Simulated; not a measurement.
In DFT-HSE06 with PAW potentials, NaF in the rock salt structure (Fm-3m) relaxes to a = 4.638 Å. Na has 6 nearest neighbours from 2.32 Å (octahedral); F has 6 nearest neighbours from 2.32 Å (octahedral).

The Kohn–Sham gap is 8.46 eV (direct). The valence maximum lies at Γ and the conduction minimum at Γ.

The bulk modulus is 49.3 GPa. Bader charges are Na +0.89, F -0.89 e.

Measured, for comparison: gap (eV) 11.70 [temperature not stated; as given in David Koller, Peter Blaha, Fabien Tran, Journal of Physics Condensed Matter (2013), arXiv:1304.4470] against 8.46; a (Å) 4.582 [static lattice; 0 K; as given in Daniel Mejia-Rodriguez, S. B. Trickey, Physical review. B. (2018), arXiv:1807.09216] against 4.638; B₀ (GPa) 53.1 [static lattice; 0 K; as given in Daniel Mejia-Rodriguez, S. B. Trickey, Physical review. B. (2018), arXiv:1807.09216] against 49.3. The calculation is for a static lattice.

The cell was relaxed with HSE06 under the symmetry of its start. The hybrid was solved on a coarse mesh, the path and, where they were found, the r²SCAN edge points; its band edges are the extreme levels among these.

Potentials: the later of the program's two PAW sets.
